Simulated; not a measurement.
P (black phosphorus): measured values beside static-lattice DFT from the program (plane waves, PAW), each functional on its own relaxed cell.

Basis and source of the measured values:
- V: temperature not stated; as given in S. Appalakondaiah, G. Vaitheeswaran, S. Lebègue et al., Physical Review B (2012), arXiv:1211.3512
- B₀: room temperature; as given in Hermann Muhammad, Mohamed Mezouar, Gaston Garbarino et al., Nanoscale (2024), arXiv:2307.07533
- gap: temperature not stated; as given in arXiv:1807.05623

```json
[
 {"quantity": "V (Å³/atom)", "measured": "___", "LDA": "17.35", "PBE": "21.34", "PBE+D3(BJ)": "17.62", "PBEsol": "17.92", "r²SCAN": "20.71", "r²SCAN+D4": "19.71"},
 {"quantity": "B₀ (GPa)", "measured": "___", "LDA": "26.9", "PBE": "7.3", "PBE+D3(BJ)": "25.3", "PBEsol": "21.0", "r²SCAN": "16.5", "r²SCAN+D4": "23.4"},
 {"quantity": "gap (eV)", "measured": "___", "LDA": "0.00", "PBE": "0.14", "PBE+D3(BJ)": "0.00", "PBEsol": "0.00", "r²SCAN": "0.25", "r²SCAN+D4": "0.00"}
]
```

Q: Complete the blanks.

A: 
- V (Å³/atom), measured: 18.97
- B₀ (GPa), measured: 29.8
- gap (eV), measured: 0.35

Where the basis is not the static lattice, differences also hold thermal and zero-point effects, which the calculations leave out.

Weakly bound layers, chains or molecules computed without a dispersion correction, so cells and soft constants are ill determined: P, black phosphorus with LDA; P, black phosphorus with PBE; P, black phosphorus with PBEsol; P, black phosphorus with r²SCAN. All cells were relaxed under the symmetry of their starts (and spin orders); stability against distortions was not tested throughout.

Potentials: the later of the program's two PAW sets.

The program is a plane-wave DFT code.
